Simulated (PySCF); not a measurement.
PySCF input (TPSSh/def2-TZVPD):

```python
from pyscf import gto, scf, dft

mol = gto.M(
    atom='''
    C    -0.00000000   -0.00000000   -0.63123354
    N     0.00000000    0.00000000    0.54105732
    ''',
    basis='def2-tzvpd',
    charge=1,
    spin=0,
    verbose=4,
)

mf = dft.RKS(mol, xc='tpssh').density_fit(auxbasis='def2-universal-jkfit')
mf.grids.level = 3
mf.conv_tol = 1e-9
mf.max_cycle = 100
mf.max_memory = 1500
mf.kernel()
if not mf.converged:
    mf = mf.newton()
    mf.kernel(mf.make_rdm1())
mf.analyze()
```

Output:

```
PySCF version 2.14.0

[INPUT] verbose = 4
[INPUT] num. atoms = 2
[INPUT] num. electrons = 12
[INPUT] charge = 1
[INPUT] spin (= nelec alpha-beta = 2S) = 0
[INPUT] symmetry False subgroup None
[INPUT] Mole.unit = angstrom
[INPUT] Symbol           X                Y                Z      unit          X                Y                Z       unit  Magmom
[INPUT]  1 C      0.000000000000   0.000000000000  -0.631233540000 AA    0.000000000000   0.000000000000  -1.192858511240 Bohr   0.0
[INPUT]  2 N      0.000000000000   0.000000000000   0.541057320000 AA    0.000000000000   0.000000000000   1.022450152491 Bohr   0.0

nuclear repulsion = 18.9589833180479
number of shells = 26
number of NR pGTOs = 104
number of NR cGTOs = 74
basis = def2-tzvpd
ecp = {}

******** <class 'pyscf.df.df_jk.DFRKS'> ********
method = DFRKS
initial guess = minao
damping factor = 0
level_shift factor = 0
DIIS = <class 'pyscf.scf.diis.CDIIS'>
diis_start_cycle = 1
diis_space = 8
diis_damp = 0
SCF conv_tol = 1e-09
SCF conv_tol_grad = None
SCF max_cycles = 100
direct_scf = False
XC library pyscf.dft.libxc version 7.1.2
    S. Lehtola, C. Steigemann, M. J. T. Oliveira, and M. A. L. Marques,  SoftwareX 7, 1–5 (2018)
XC functionals = tpssh
    V. N. Staroverov, G. E. Scuseria, J. Tao, and J. P. Perdew,  J. Chem. Phys. 119, 12129 (2003)
radial grids:
    Treutler-Ahlrichs [JCP 102, 346 (1995); DOI:10.1063/1.469408] (M4) radial grids

becke partition: Becke, JCP 88, 2547 (1988); DOI:10.1063/1.454033
pruning grids: <function nwchem_prune>
grids dens level: 3
symmetrized grids: False
atomic radii adjust function: <function treutler_atomic_radii_adjust>
small_rho_cutoff = 0
Set gradient conv threshold to 3.16228e-05
Initial guess from minao.
tot grids = 28024
******** <class 'pyscf.df.df.DF'> ********
auxbasis = def2-universal-jkfit
init E= -92.875688231083
  HOMO = -0.372486311847029  LUMO = -0.316128723714058  gap/eV = 1.53357
cycle= 1 E= -92.0928420754913  delta_E= 0.783  |g|= 0.582  |ddm|= 1.29
  HOMO = -0.817327406950013  LUMO = -0.689532952290467  gap/eV = 3.47746
cycle= 2 E= -90.1494581507181  delta_E= 1.94  |g|= 2.76  |ddm|= 1.67
  HOMO = -0.79601251561609  LUMO = -0.742303692741896  gap/eV = 1.46149
cycle= 3 E= -92.1983542391795  delta_E= -2.05  |g|= 0.13  |ddm|=  1.4
  HOMO = -0.74901659763006  LUMO = -0.700877834942631  gap/eV = 1.30992
cycle= 4 E= -92.200785085439  delta_E= -0.00243  |g|= 0.0636  |ddm|= 0.127
  HOMO = -0.756173633484671  LUMO = -0.70574992070059  gap/eV = 1.37210
cycle= 5 E= -92.2016149581772  delta_E= -0.00083  |g|= 0.00431  |ddm|= 0.039
  HOMO = -0.75457881945019  LUMO = -0.703993456457745  gap/eV = 1.37650
cycle= 6 E= -92.2016106647167  delta_E= 4.29e-06  |g|= 0.0063  |ddm|= 0.00435
  HOMO = -0.754609977558625  LUMO = -0.704013376027092  gap/eV = 1.37680
cycle= 7 E= -92.2016161054455  delta_E= -5.44e-06  |g|= 0.00392  |ddm|= 0.00123
  HOMO = -0.754648949020957  LUMO = -0.703962435478019  gap/eV = 1.37925
cycle= 8 E= -92.2016195471428  delta_E= -3.44e-06  |g|= 0.000276  |ddm|= 0.00181
  HOMO = -0.75463681482276  LUMO = -0.703952850304717  gap/eV = 1.37918
cycle= 9 E= -92.2016195636518  delta_E= -1.65e-08  |g|= 1.08e-05  |ddm|= 0.000133
  HOMO = -0.754636291019058  LUMO = -0.703952184741297  gap/eV = 1.37918
cycle= 10 E= -92.2016195636695  delta_E= -1.76e-11  |g|= 4.84e-06  |ddm|= 3.73e-06
  HOMO = -0.754635811919921  LUMO = -0.703952278558866  gap/eV = 1.37917
Extra cycle  E= -92.2016195634437  delta_E= 2.26e-10  |g|= 3.25e-05  |ddm|= 1.81e-05
converged SCF energy = -92.2016195634437
**** SCF Summaries ****
Total Energy =                         -92.201619563443728
Nuclear Repulsion Energy =              18.958983318047878
One-electron Energy =                 -156.729475463834092
Two-electron Energy =                   45.568872582342500
Two-electron Coulomb Energy =           57.323235396882211
DFT Exchange-Correlation Energy =      -11.754362814539713
HOMO-LUMO gap [eV] =                     1.379169191145228
**** MO energy ****
MO #1   energy= -14.7668493799471  occ= 2
MO #2   energy= -10.6957295681378  occ= 2
MO #3   energy= -1.32779131657956  occ= 2
MO #4   energy= -0.843876542093717 occ= 2
MO #5   energy= -0.754635811919934 occ= 2
MO #6   energy= -0.754635811919921 occ= 2
MO #7   energy= -0.703952278558866 occ= 0
MO #8   energy= -0.395996078668867 occ= 0
MO #9   energy= -0.395996078668797 occ= 0
MO #10  energy= -0.160918291701151 occ= 0
MO #11  energy= -0.116725580783918 occ= 0
MO #12  energy= -0.0635646244114995 occ= 0
MO #13  energy= -0.0635646244114945 occ= 0
MO #14  energy= -0.0424502920021986 occ= 0
MO #15  energy= -0.0270101240689571 occ= 0
MO #16  energy= -0.0270100748637958 occ= 0
MO #17  energy= 0.0160004669192481 occ= 0
MO #18  energy= 0.0160004669192556 occ= 0
MO #19  energy= 0.0816016696138568 occ= 0
MO #20  energy= 0.120963857104883  occ= 0
MO #21  energy= 0.142611055099451  occ= 0
MO #22  energy= 0.164599056343976  occ= 0
MO #23  energy= 0.16459905634401   occ= 0
MO #24  energy= 0.169579783009283  occ= 0
MO #25  energy= 0.169579798126921  occ= 0
MO #26  energy= 0.319319619835955  occ= 0
MO #27  energy= 0.388076472458078  occ= 0
MO #28  energy= 0.408417817295754  occ= 0
MO #29  energy= 0.408417817295784  occ= 0
MO #30  energy= 0.496805606938726  occ= 0
MO #31  energy= 0.49680612285051   occ= 0
MO #32  energy= 0.541401087075123  occ= 0
MO #33  energy= 0.602664482154132  occ= 0
MO #34  energy= 0.602664482154168  occ= 0
MO #35  energy= 0.871279805115314  occ= 0
MO #36  energy= 1.01075877298475   occ= 0
MO #37  energy= 1.01075910339777   occ= 0
MO #38  energy= 1.11331356573425   occ= 0
MO #39  energy= 1.11331356573431   occ= 0
MO #40  energy= 1.11470983751857   occ= 0
MO #41  energy= 1.20976446150432   occ= 0
MO #42  energy= 1.20976446150432   occ= 0
MO #43  energy= 1.245657854804     occ= 0
MO #44  energy= 1.56648222816529   occ= 0
MO #45  energy= 1.99325340890763   occ= 0
MO #46  energy= 1.99325340890766   occ= 0
MO #47  energy= 2.01397276676811   occ= 0
MO #48  energy= 2.27164548411071   occ= 0
MO #49  energy= 2.27164548411072   occ= 0
MO #50  energy= 2.37078684833159   occ= 0
MO #51  energy= 2.37079407539488   occ= 0
MO #52  energy= 2.59335091987282   occ= 0
MO #53  energy= 2.59335091987287   occ= 0
MO #54  energy= 2.59544230959341   occ= 0
MO #55  energy= 2.65386378856548   occ= 0
MO #56  energy= 2.65386777588499   occ= 0
MO #57  energy= 2.96853534049397   occ= 0
MO #58  energy= 2.96853534049403   occ= 0
MO #59  energy= 3.1467972616604    occ= 0
MO #60  energy= 3.56005938257841   occ= 0
MO #61  energy= 3.57238572424191   occ= 0
MO #62  energy= 3.57238572424194   occ= 0
MO #63  energy= 4.06915602859021   occ= 0
MO #64  energy= 4.06916888899902   occ= 0
MO #65  energy= 4.27828572780715   occ= 0
MO #66  energy= 4.27828978155702   occ= 0
MO #67  energy= 4.42327803766343   occ= 0
MO #68  energy= 4.42327803766344   occ= 0
MO #69  energy= 4.95110331619046   occ= 0
MO #70  energy= 5.02263829571415   occ= 0
MO #71  energy= 5.0226382957142    occ= 0
MO #72  energy= 5.27141259633376   occ= 0
MO #73  energy= 21.6145100866417   occ= 0
MO #74  energy= 31.6723266372373   occ= 0
 ** Mulliken pop on meta-lowdin orthogonal AOs  **
 ** Mulliken pop  **
pop of  0 C 1s            1.99995
pop of  0 C 2s            1.09228
pop of  0 C 3s            0.01089
pop of  0 C 4s            0.00039
pop of  0 C 5s            0.00020
pop of  0 C 6s            0.00003
pop of  0 C 2px           0.84421
pop of  0 C 2py           0.84421
pop of  0 C 2pz           0.49568
pop of  0 C 3px           0.01198
pop of  0 C 3py           0.01198
pop of  0 C 3pz           0.00766
pop of  0 C 4px           0.00013
pop of  0 C 4py           0.00013
pop of  0 C 4pz           0.00132
pop of  0 C 3dxy          0.00000
pop of  0 C 3dyz          0.00273
pop of  0 C 3dz^2         0.00457
pop of  0 C 3dxz          0.00273
pop of  0 C 3dx2-y2       0.00000
pop of  0 C 4dxy          0.00000
pop of  0 C 4dyz          0.00034
pop of  0 C 4dz^2         0.00006
pop of  0 C 4dxz          0.00034
pop of  0 C 4dx2-y2       0.00000
pop of  0 C 5dxy          0.00000
pop of  0 C 5dyz          0.00024
pop of  0 C 5dz^2         0.00019
pop of  0 C 5dxz          0.00024
pop of  0 C 5dx2-y2       0.00000
pop of  0 C 4f-3          0.00000
pop of  0 C 4f-2          0.00000
pop of  0 C 4f-1          0.00053
pop of  0 C 4f+0          0.00105
pop of  0 C 4f+1          0.00053
pop of  0 C 4f+2          0.00000
pop of  0 C 4f+3          0.00000
pop of  1 N 1s            1.99994
pop of  1 N 2s            1.45901
pop of  1 N 3s            0.00940
pop of  1 N 4s            0.00011
pop of  1 N 5s            0.00008
pop of  1 N 6s            0.00008
pop of  1 N 2px           1.12791
pop of  1 N 2py           1.12791
pop of  1 N 2pz           0.90306
pop of  1 N 3px           0.00626
pop of  1 N 3py           0.00626
pop of  1 N 3pz           0.00315
pop of  1 N 4px           0.00052
pop of  1 N 4py           0.00052
pop of  1 N 4pz           0.00002
pop of  1 N 3dxy          0.00000
pop of  1 N 3dyz          0.00358
pop of  1 N 3dz^2         0.00885
pop of  1 N 3dxz          0.00358
pop of  1 N 3dx2-y2       0.00000
pop of  1 N 4dxy          0.00000
pop of  1 N 4dyz          0.00006
pop of  1 N 4dz^2         0.00083
pop of  1 N 4dxz          0.00006
pop of  1 N 4dx2-y2       0.00000
pop of  1 N 5dxy          0.00000
pop of  1 N 5dyz          0.00088
pop of  1 N 5dz^2         0.00009
pop of  1 N 5dxz          0.00088
pop of  1 N 5dx2-y2       0.00000
pop of  1 N 4f-3          0.00000
pop of  1 N 4f-2          0.00000
pop of  1 N 4f-1          0.00063
pop of  1 N 4f+0          0.00112
pop of  1 N 4f+1          0.00063
pop of  1 N 4f+2          0.00000
pop of  1 N 4f+3          0.00000
 ** Mulliken atomic charges  **
charge of    0C =      0.66543
charge of    1N =      0.33457

WARN: System has nonzero charge 1; the dipole moment is origin-dependent.
Location of origin: [0. 0. 0.]

Dipole moment(X, Y, Z, Debye):  0.00000,  0.00000, -1.91841
```
